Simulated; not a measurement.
# Property card for MgSe

MgSe:
```yaml
crystal:
  lattice:
    - [0.00000, 2.69581, 2.69581]
    - [2.69581, 0.00000, 2.69581]
    - [2.69581, 2.69581, 0.00000]
  atoms:
    - { symbol: Se, position: [0.00000, 0.00000, 0.00000] }
    - { symbol: Mg, position: [0.50000, 0.50000, 0.50000] }
```

Space group Fm-3m (No. 225), rock salt; conventional cell a = b = c = 5.392 Å, α = β = γ = 90.00°.

Method: DFT-LDA with PAW potentials. Structure relaxed to zero pressure with the same functional. Other levels are named where they apply.

**Cell and energy**

```
Quantity                                                      Result
-----------------------------------------------------  -------------
Volume per atom                                             19.59 Å³
Density                                                   4.38 g/cm³
Formation energy from the elements (no fitted shifts)  -1.29 eV/atom
```

**Electronic structure**

```
Property                                                                                          Value
--------------------------------------------  ---------------------------------------------------------
Band gap                                                                             1.72 eV (indirect)
Valence-band maximum                                                                               at Γ
Conduction-band minimum                                                     at X (3 equivalent valleys)
Smallest direct gap on the standard path                                                        2.60 eV
Electron effective mass                                          0.23, 0.23, 0.49 mₑ (principal values)
Hole effective mass, band 1 of 3 at the edge     0.75 along [100], 15 along [110], 2.1 along [111] (mₑ)
Hole effective mass, band 2 of 3 at the edge   0.75 along [100], 0.75 along [110], 2.1 along [111] (mₑ)
Hole effective mass, band 3 of 3 at the edge  0.16 along [100], 0.13 along [110], 0.13 along [111] (mₑ)
```

**Mechanics**

```
Property                              Result
----------------------------------  --------
Bulk modulus (Birch–Murnaghan fit)  69.1 GPa
Pressure derivative B′                   4.1
```

Measured values beside these (the calculation is for a static lattice, so differences also hold thermal and zero-point effects unless the basis says static lattice):

```tsv
quantity	measured	LDA	basis and source
a (Å)	5.460	5.392	room temperature; as given in M J Lucero, T M Henderson, G E Scuseria, Journal of Physics Condensed Matter (2012), arXiv:1111.4515
ΔH_f (eV/atom)	-1.52	-1.29	room temperature; 298 K; as given in Yubo Zhang, Daniil A. Kitchaev, Julia Yang et al., npj Computational Materials (2018), doi:10.1038/s41524-018-0065-z
```

The LDA relaxation kept the symmetry of its start. The references are the lowest solids computed at this level, not always the standard phases. Spin–orbit coupling is left out wherever it is not named.

Potentials: the later of the program's two PAW sets.
